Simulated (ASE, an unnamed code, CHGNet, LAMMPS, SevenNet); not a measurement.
## fcc Au, surface energy (computed: mean of the (100), (110) and (111) faces)

Reference value: 1.5 J/m² (measured, 0 K, liquid surface tension extrapolated to 0 K by a phenomenological method; average over faces, our sources range from 1.50 to 1.54; as tabulated in Patra et al. (2017), arXiv:1702.08515).

```json
[
 {"level (code)": "EMT (ASE)", "value (J/m²)": "0.58", "difference (%)": "-61"},
 {"level (code)": "Morse jacobson2022 (LAMMPS)", "value (J/m²)": "2.93", "difference (%)": "+95"},
 {"level (code)": "CHGNet 0.3.0", "value (J/m²)": "0.41", "difference (%)": "-73"},
 {"level (code)": "SevenNet-l3i5", "value (J/m²)": "0.87", "difference (%)": "-42"},
 {"level (code)": "LDA (unnamed code)", "value (J/m²)": "1.31", "difference (%)": "-12.7"},
 {"level (code)": "PBE (unnamed code)", "value (J/m²)": "0.84", "difference (%)": "-44"},
 {"level (code)": "PBEsol (unnamed code)", "value (J/m²)": "1.15", "difference (%)": "-23"},
 {"level (code)": "r²SCAN (unnamed code)", "value (J/m²)": "1.02", "difference (%)": "-32"},
 {"level (code)": "HSE06 (unnamed code)", "value (J/m²)": "0.97", "difference (%)": "-35"}
]
```

Of the ranked levels LDA (-12.7 %) comes nearest. Among them Morse jacobson2022 (+95 %) misses by most.

Density-functional levels without +SOC have no spin–orbit coupling. Computed faces are unreconstructed. HSE06: exact exchange on metals is sensitive to the k mesh and can open a false gap. Values are at the level's own relaxed cell; HSE06 at the r²SCAN cell. The unnamed code's density-functional and Hartree–Fock values are scalar-relativistic unless marked +SOC, with PAW data made under PBE.

Empirical potentials (EMT, Morse jacobson2022) are fitted to chosen data: where that held the value shown, agreement is built in, and what lay outside the fit can be far off. Machine-learned potentials (CHGNet 0.3.0, SevenNet-l3i5) are trained on DFT data for bulk crystals (MPtrj), so surface energies test them outside that data.

Differences are worked out from the printed values.

The unnamed code is a first-principles code.
